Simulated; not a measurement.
In plane-wave PAW r²SCAN, KCl in the rock salt structure (Fm-3m) relaxes to a = 6.293 Å. K has 6 nearest neighbours from 3.15 Å (octahedral); Cl has 6 nearest neighbours from 3.15 Å (octahedral). Against the elements it lies at -2.18 eV/atom, with no fitted shifts.

It is gapped at this level: 5.83 eV (direct). The valence maximum lies at Γ and the conduction minimum at Γ. The screened hybrid HSE06 puts the gap at 6.50 eV. Electrons at the band edge weigh 0.45 mₑ (isotropic).

The bulk modulus is 191 kbar. The relaxed-ion elastic constants in GPa are C11 = 45.9, C12 = 5.8, C44 = 6.5. The elastic constants imply a Debye temperature near 241 K. Perturbation theory gives ε∞ = 2.25. Letting the ions move raises it to ε0 = 4.73. Born charges are K +1.11, Cl -1.11 e. The phonon dispersion is stable (no imaginary branch). Without the LO–TO term the highest mode at Γ lies at 145 cm⁻¹. Bader charges are K +0.85, Cl -0.85 e.

Measured, for comparison: gap (eV) 8.50 [temperature not stated; as given in David Koller, Peter Blaha, Fabien Tran, Journal of Physics Condensed Matter (2013), arXiv:1304.4470] against 5.83; HSE06 6.50; a (Å) 6.248 [0 K or low temperature; as given in Klaus Doll, Hermann Stoll, Physical review. B, Condensed matter (1997), arXiv:cond-mat/9707218] against 6.293; B₀ (GPa) 19.7 [0 K or low temperature; 4 K; as given in Klaus Doll, Hermann Stoll, Physical review. B, Condensed matter (1997), arXiv:cond-mat/9707218] against 19.1. The calculation is for a static lattice.

Symmetry was held in the r²SCAN relaxation. The references are the lowest solids computed at this level, not always the standard phases (solids in place of the gases).

Potentials: the later of the program's two PAW sets.
